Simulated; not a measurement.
A calculation on spinel CdIn₂S₄ returned lattice constant a 10.850 Å, cohesive energy 3.52 eV/atom.

For reference: lattice constant a 10.838 Å (measured, temperature not stated, no zero-point or thermal correction; as tabulated in Krasnenko and Brik (2014), arXiv:1310.3228).

**Question.** Which level of theory produced these numbers?
A) PBE
B) r²SCAN
C) PBEsol
D) HSE06

**Answer.** C, PBEsol

The others give: r²SCAN 10.917 Å, 3.34 eV/atom; PBE 11.016 Å, 3.13 eV/atom; HSE06 10.907 Å, 3.15 eV/atom.

Unless a cell is named, each level is at its own relaxed cell (HSE06 23.17, PBE 23.87, PBEsol 22.80, r²SCAN 23.24 Å³/atom).

The program's density-functional and Hartree–Fock values are scalar-relativistic unless marked +SOC, with PAW data made under PBE.
